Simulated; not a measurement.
In DFT-PBEsol with PAW potentials, KTaO$_{3}$ in the cubic perovskite structure (Pm-3m) relaxes to a = 3.985 Å. K has 12 nearest neighbours from 2.82 Å (cuboctahedral); Ta has 6 nearest neighbours from 1.99 Å (octahedral). Its formation energy from the elements is -260 kJ/mol of atoms, with no fitted shifts.

The Kohn–Sham gap is 2.14 eV (indirect). The valence maximum lies at R and the conduction minimum at Γ. HSE06 on the same cell gives 3.58 eV. Gap from PBEsol with spin–orbit coupling: 2.00 eV.

An equation-of-state fit gives a bulk modulus of 203 GPa. The relaxed-ion elastic constants in GPa are C11 = 453, C12 = 77.7, C44 = 99.6. The elastic constants imply a Debye temperature near 606 K. Perturbation theory gives ε∞ = 5.46. Born charges are K +1.15, Ta +8.73, O -3.29 e.

Measured, for comparison: gap (eV) 3.64 [indirect; temperature not stated; as given in Burak Himmetoglu, Anderson Janotti, Journal of Physics Condensed Matter (2016), arXiv:1601.06205] against 2.14 (2.00 with spin–orbit coupling); HSE06 3.58; B₀ (GPa) 220 [temperature not stated; as given in S. Tinte, M. G. Stachiotti, C. O. Rodriguez et al., Physical review. B, Condensed matter (1998), arXiv:cond-mat/9809379] against 203; ε∞ 4.59 [room temperature; 300 K; as given in Yoshimasa Fujii, Tunetaro Sakudo, Journal of the Physical Society of Japan (1976), doi:10.1143/jpsj.41.888] against 5.46. The calculation is for a static lattice.

The cell was relaxed with PBEsol under the symmetry of its start. No spin polarisation was allowed. The references are the lowest solids computed at this level, not always the standard phases (solids in place of the gases). Scalar-relativistic: spin–orbit coupling is off unless named, which matters more the heavier the elements.

Potentials: the later of the program's two PAW sets.
